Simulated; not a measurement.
Rock-salt NaBr was calculated with PBE0+SOC (PAW).

Settings: plane-wave cutoff 460 eV, 8×8×8 k mesh, Fermi–Dirac smearing 0.01 eV, PAW data made under PBE.

The cell has the measured lattice: a = 5.973 Å, b = 5.973 Å, c = 5.973 Å, α = 90.00°, β = 90.00°, γ = 90.00°.

Question: What does this level give for the band gap?

Answer: 
band gap: 5.88 eV (on the SCF k mesh) (direct)

Measured, for comparison: band gap 7.1 eV (temperature not stated, not corrected to a static lattice; as tabulated in Aguado et al. (1998), arXiv:cond-mat/9809176). Computed (rounded) less measured: band gap -1.22 eV.

Note: cell and atoms aren't relaxed at this level.

The result took very roughly 7 core-minutes.
